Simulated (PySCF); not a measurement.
# NClO (nitrosyl chloride): SVWN5/cc-pVTZ

What is the vertical ionisation energy of NClO (nitrosyl chloride) at SVWN5/cc-pVTZ? Input form: a Python script.

The results are computed with PySCF 2.14.0.

1 further run of the same task is left out (set aside as unsound or not needed).

**Experimental background.**

NIST CCCBDB quotes, for the gas: dipole moment 1.9 D.

The results are compared with them further down.

## Step 1: The molecule

NClO has 3 atoms, charge 0, and is taken as a singlet. SMILES: `O=NCl`. Geometry: relaxed at PBE0-D4/def2-TZVP.

Bond lengths: O1–N2 1.127 Å, N2–Cl3 1.944 Å. Angles: O1–N2–Cl3 113.9°.

## Step 2: The energy at SVWN5/cc-pVTZ

job.py reads:

```python
from pyscf import gto, dft

system = gto.Mole()
system.atom = '''
O        1.000080      -0.338330       0.513880
N        0.052050      -0.599550      -0.035840
Cl      -1.052130       0.937900      -0.478040
'''
system.max_memory = 1860
system.verbose = 4
system.basis = 'cc-pvtz'
system.spin = 0
system.build()

ks = dft.RKS(system)
ks.xc = 'svwn'
ks.grids.level = 5
ks.conv_tol = 1e-10
ks.kernel()
if not ks.converged:
    ks = ks.newton().run(ks.mo_coeff, ks.mo_occ)

energy = ks.e_tot
print('E(%s) = %.9f' % ('SVWN5', energy))
```

On the command line:

```
$ OMP_NUM_THREADS=1 python job.py
```

Log:

```text
PySCF version 2.14.0

[INPUT] num. atoms = 3
[INPUT] num. electrons = 32
[INPUT] charge = 0
[INPUT] spin (= nelec alpha-beta = 2S) = 0
[INPUT] symmetry False subgroup None
[INPUT] Mole.unit = angstrom
[INPUT] Symbol           X                Y                Z      unit          X                Y                Z       unit  Magmom
[INPUT]  1 O      1.000080000000  -0.338330000000   0.513880000000 AA    1.889877302655  -0.639351039724   0.971092460891 Bohr   0.0
[INPUT]  2 N      0.052050000000  -0.599550000000  -0.035840000000 AA    0.098360244784  -1.132985297983  -0.067727784304 Bohr   0.0
[INPUT]  3 Cl    -1.052130000000   0.937900000000  -0.478040000000 AA   -1.988237547439   1.772374132230  -0.903364676587 Bohr   0.0

nuclear repulsion = 86.2494625031143
number of shells = 27
number of NR pGTOs = 143
number of NR cGTOs = 94
basis = cc-pvtz
ecp = {}

******** <class 'pyscf.dft.rks.RKS'> ********
method = RKS
initial guess = minao
damping factor = 0
level_shift factor = 0
DIIS = <class 'pyscf.scf.diis.CDIIS'>
diis_start_cycle = 1
diis_space = 8
diis_damp = 0
SCF conv_tol = 1e-10
SCF conv_tol_grad = None
SCF max_cycles = 50
direct_scf = True
direct_scf_tol = 1e-13
XC library pyscf.dft.libxc version 7.0.0
    S. Lehtola, C. Steigemann, M. J.T. Oliveira, and M. A.L. Marques.,  SoftwareX 7, 1–5 (2018)
XC functionals = svwn
    P. A. M. Dirac.,  Math. Proc. Cambridge Philos. Soc. 26, 376 (1930)
    F. Bloch.,  Z. Phys. 57, 545 (1929)
    S. H. Vosko, L. Wilk, and M. Nusair.,  Can. J. Phys. 58, 1200 (1980)
radial grids:
    Treutler-Ahlrichs [JCP 102, 346 (1995); DOI:10.1063/1.469408] (M4) radial grids

becke partition: Becke, JCP 88, 2547 (1988); DOI:10.1063/1.454033
pruning grids: <function nwchem_prune>
grids dens level: 5
symmetrized grids: False
atomic radii adjust function: <function treutler_atomic_radii_adjust>
small_rho_cutoff = 0
Set gradient conv threshold to 1e-05
Initial guess from minao.
tot grids = 128144
init E= -588.059260817016
  HOMO = -0.280589893641842  LUMO = -0.135908814016208  gap/eV = 3.93697
cycle= 1 E= -587.605368018464  delta_E= 0.454  |g|= 0.755  |ddm|=  1.7
  HOMO = -0.204234359362042  LUMO = -0.198960246708664  gap/eV = 0.14352
cycle= 2 E= -584.940723190687  delta_E= 2.66  |g|= 2.98  |ddm|=  2.2
  HOMO = -0.256070437534428  LUMO = -0.12752249804314  gap/eV = 3.49797
cycle= 3 E= -587.219402840735  delta_E= -2.28  |g|=  1.6  |ddm|= 2.29
  HOMO = -0.256169843505575  LUMO = -0.183962175672569  gap/eV = 1.96487
cycle= 4 E= -587.691449884343  delta_E= -0.472  |g|= 0.397  |ddm|=  1.1
  HOMO = -0.274038005507191  LUMO = -0.189015944512963  gap/eV = 2.31357
cycle= 5 E= -587.732910848614  delta_E= -0.0415  |g|= 0.083  |ddm|= 0.247
  HOMO = -0.269146203398873  LUMO = -0.181476569531528  gap/eV = 2.38561
cycle= 6 E= -587.734483081779  delta_E= -0.00157  |g|= 0.0341  |ddm|= 0.0475
  HOMO = -0.271582913443035  LUMO = -0.182409734958831  gap/eV = 2.42653
cycle= 7 E= -587.73483111851  delta_E= -0.000348  |g|= 0.00302  |ddm|= 0.0292
  HOMO = -0.27163894345314  LUMO = -0.182443577845051  gap/eV = 2.42713
cycle= 8 E= -587.734832208299  delta_E= -1.09e-06  |g|= 0.00142  |ddm|= 0.00166
  HOMO = -0.271628729944107  LUMO = -0.18236917323795  gap/eV = 2.42888
cycle= 9 E= -587.734832822432  delta_E= -6.14e-07  |g|= 0.000295  |ddm|= 0.00105
  HOMO = -0.271647162743265  LUMO = -0.18237569218717  gap/eV = 2.42920
cycle= 10 E= -587.734832844539  delta_E= -2.21e-08  |g|= 6.83e-05  |ddm|= 0.000257
  HOMO = -0.271644597456731  LUMO = -0.182374616049875  gap/eV = 2.42916
cycle= 11 E= -587.734832845572  delta_E= -1.03e-09  |g|= 9.51e-06  |ddm|= 4.01e-05
  HOMO = -0.271644145138396  LUMO = -0.182374715515085  gap/eV = 2.42914
cycle= 12 E= -587.734832845598  delta_E= -2.59e-11  |g|= 1.63e-06  |ddm|= 9.54e-06
  HOMO = -0.271644139688867  LUMO = -0.182374488453407  gap/eV = 2.42915
Extra cycle  E= -587.734832845596  delta_E= 1.59e-12  |g|= 3.94e-06  |ddm|= 4.43e-06
converged SCF energy = -587.734832845596
E(SVWN5) = -587.734832846
```

Wall time 7.5 s (1 thread of Arm Neoverse V1, shared host); peak memory 0.29 GiB.

## Step 3: The doublet cation

calc.py reads:

```python
from pyscf import gto, dft

system = gto.M(
    atom='''
O      1.889877    -0.639351     0.971092
N      0.098360    -1.132985    -0.067728
Cl    -1.988238     1.772374    -0.903365
''',
    charge=1,
    max_memory=1860,
    unit='bohr',
    verbose=4,
    basis='cc-pvtz',
    spin=1,
)

mf = dft.UKS(system)
mf.xc = 'svwn'
mf.grids.level = 5
mf.conv_tol = 1e-10
mf.kernel()
if not mf.converged:
    mf = mf.newton().run(mf.mo_coeff, mf.mo_occ)

e_final = mf.e_tot
print('E(%s) = %.9f' % ('SVWN5', e_final))
```

On the command line:

```
$ OMP_NUM_THREADS=1 python calc.py
```

Log:

```text
PySCF version 2.14.0

[INPUT] num. atoms = 3
[INPUT] num. electrons = 31
[INPUT] charge = 1
[INPUT] spin (= nelec alpha-beta = 2S) = 1
[INPUT] symmetry False subgroup None
[INPUT] Mole.unit = bohr
[INPUT] Symbol           X                Y                Z      unit          X                Y                Z       unit  Magmom
[INPUT]  1 O      1.000079839842  -0.338329978979   0.513879756107 AA    1.889877000000  -0.639351000000   0.971092000000 Bohr   0.0
[INPUT]  2 N      0.052049870466  -0.599549842314  -0.035840114141 AA    0.098360000000  -1.132985000000  -0.067728000000 Bohr   0.0
[INPUT]  3 Cl    -1.052130239485   0.937899930027  -0.478040171143 AA   -1.988238000000   1.772374000000  -0.903365000000 Bohr   0.0

nuclear repulsion = 86.249467169815
number of shells = 27
number of NR pGTOs = 143
number of NR cGTOs = 94
basis = cc-pvtz
ecp = {}

[... 97 lines left out ...]
converged SCF energy = -587.314396084948  <S^2> = 0.75287894  2S+1 = 2.0028769
E(SVWN5) = -587.314396085
```

Run time: 15 s. Hardware: 1 thread of Arm Neoverse V1, shared host; peak memory 0.29 GiB.

## Step 4: What came out

At SVWN5/cc-pVTZ:

| quantity | value |
| --- | --- |
| singlet NClO: total energy | -587.73483 Eh |
| singlet NClO: dipole moment | 1.58 D |
| singlet NClO: HOMO energy | -7.39 eV |
| singlet NClO: LUMO energy | -4.96 eV |
| singlet NClO: HOMO–LUMO gap | 2.43 eV |
| doublet cation: total energy | -587.31440 Eh |
| doublet cation: HOMO energy (highest over α and β) | -15.83 eV |
| doublet cation: LUMO energy (lowest over α and β) | -15.52 eV |
| doublet cation: ⟨S²⟩ | 0.753 |
| vertical ionisation energy (to the doublet cation) | 11.441 eV |

What this shows: Removing an electron at fixed nuclei costs 11.44 eV (1104 kJ/mol). −ε(HOMO) before ionisation, 7.39 eV, is 4.05 eV below this ionisation energy. At SVWN5/cc-pVTZ: Experiment gives 1.90 D for the dipole moment (NIST CCCBDB), so the computed value is 0.32 D (17 %) too low.
